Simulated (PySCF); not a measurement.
# C2H2O (ethenone): BLYP/aug-cc-pVDZ

Aim: the vertical ionisation energy of C2H2O (ethenone) at BLYP/aug-cc-pVDZ, from 2 runs. 

The calculation is run with PySCF 2.14.0.

1 further run of the same task is left out (set aside as unsound or not needed).

**The experiment to reproduce.**

From NIST CCCBDB, for the gas: dipole moment 1.42 D.

How close the calculation comes is told below.

## 1. Starting point

C2H2O has 5 atoms, charge 0, and is taken as a singlet. As SMILES, `C=C=O`. Geometry: relaxed at PBE0-D4/def2-TZVP.

Bond lengths: C1–C2 1.307 Å, C2–O3 1.156 Å, C1–H4 1.080 Å, C1–H5 1.080 Å. Angles: C1–C2–O3 180.0°, C2–C1–H4 119.5°, C2–C1–H5 119.5°, H4–C1–H5 121.1°.

## 2. A single-point energy at BLYP/aug-cc-pVDZ

Input file input.py:

```python
from pyscf import gto, dft

molecule = gto.Mole()
molecule.atom = '''
C     -0.683703     0.527234    -0.511549
C      1.011570    -0.812204     0.685026
O      2.511446    -1.997441     1.743650
H     -2.275419    -0.410637    -1.377799
H     -0.469597     2.553776    -0.617562
'''
molecule.unit = 'bohr'
molecule.max_memory = 1860
molecule.charge = 0
molecule.spin = 0
molecule.basis = 'aug-cc-pvdz'
molecule.verbose = 3
molecule.build()

mf = dft.RKS(molecule, xc='blyp')
mf.grids.level = 5
mf.conv_tol = 1e-10
mf.kernel()
if not mf.converged:
    mf = mf.newton().run(mf.mo_coeff, mf.mo_occ)

e_tot = mf.e_tot
print('E(%s) = %.9f' % ('BLYP', e_tot))
```

Run with:

```bash
$ OMP_NUM_THREADS=1 python input.py
```

What it wrote:

```text
converged SCF energy = -152.58509597443
E(BLYP) = -152.585095974
```

Run time: 9 s. Hardware: 1 thread of Arm Neoverse V2, shared host; peak memory 0.41 GiB.

## 3. The doublet cation

Input file input.py:

```python
from pyscf import gto, dft

mol = gto.M(
    atom='''
C     -0.361800     0.279000    -0.270700
C      0.535300    -0.429800     0.362500
O      1.329000    -1.057000     0.922700
H     -1.204100    -0.217300    -0.729100
H     -0.248500     1.351400    -0.326800
''',
    verbose=4,
    basis='aug-cc-pvdz',
    max_memory=1860,
    charge=1,
    spin=1,
)

ks = dft.UKS(mol)
ks.xc = 'blyp'
ks.conv_tol = 1e-10
ks.grids.level = 5
ks.kernel()
if not ks.converged:
    ks = ks.newton().run(ks.mo_coeff, ks.mo_occ)

e_tot = ks.e_tot
print('E = %.10f Eh' % e_tot)
```

Run with:

```bash
$ OMP_NUM_THREADS=1 python input.py
```

What it wrote:

```text
PySCF version 2.14.0

[INPUT] num. atoms = 5
[INPUT] num. electrons = 21
[INPUT] charge = 1
[INPUT] spin (= nelec alpha-beta = 2S) = 1
[INPUT] symmetry False subgroup None
[INPUT] Mole.unit = angstrom
[INPUT] Symbol           X                Y                Z      unit          X                Y                Z       unit  Magmom
[INPUT]  1 C     -0.361800000000   0.279000000000  -0.270700000000 AA   -0.683702911868   0.527233588754  -0.511548861920 Bohr   0.0
[INPUT]  2 C      0.535300000000  -0.429800000000   0.362500000000 AA    1.011570394480  -0.812204288338   0.685025720155 Bohr   0.0
[INPUT]  3 O      1.329000000000  -1.057000000000   0.922700000000 AA    2.511446019547  -1.997440513665   1.743650295136 Bohr   0.0
[INPUT]  4 H     -1.204100000000  -0.217300000000  -0.729100000000 AA   -2.275419226589  -0.410637486868  -1.377799317420 Bohr   0.0
[INPUT]  5 H     -0.248500000000   1.351400000000  -0.326800000000 AA   -0.469596941954   2.553775884737  -0.617562497508 Bohr   0.0

nuclear repulsion = 58.7894940394175
number of shells = 34
number of NR pGTOs = 127
number of NR cGTOs = 87
basis = aug-cc-pvdz
ecp = {}

[... 36 lines left out ...]
WARN: HOMO -0.274685444805906 >= LUMO -0.274685444805905
[... 50 lines left out ...]
converged SCF energy = -152.232126101138  <S^2> = 0.75415135  2S+1 = 2.0041471
E = -152.2321261011 Eh
```

It took 18 s on 1 thread of Arm Neoverse V2, shared host; peak memory 0.43 GiB.

## 4. Outcome

At BLYP/aug-cc-pVDZ:

```
                                          quantity          value
                       singlet C2H2O: total energy  -152.58510 Eh
                      singlet C2H2O: dipole moment         1.38 D
                        singlet C2H2O: HOMO energy       -5.75 eV
                        singlet C2H2O: LUMO energy       -2.01 eV
                      singlet C2H2O: HOMO–LUMO gap        3.74 eV
                      doublet cation: total energy  -152.23213 Eh
doublet cation: HOMO energy (highest over α and β)      -15.06 eV
 doublet cation: LUMO energy (lowest over α and β)      -13.50 eV
                              doublet cation: ⟨S²⟩          0.754
vertical ionisation energy (to the doublet cation)       9.605 eV
```

In words: The vertical ionisation energy comes to 9.60 eV (221 kcal/mol). The negative HOMO energy of the first species, 5.75 eV, lies 3.85 eV below that difference. At BLYP/aug-cc-pVDZ: The measured dipole moment is 1.42 D (NIST CCCBDB); the computed value is 0.04 D (2.5 %) too low. Mulliken charges (doublet cation) run from -0.27 on H4 to +1.02 on C1; in a basis this large or diffuse they mean little.
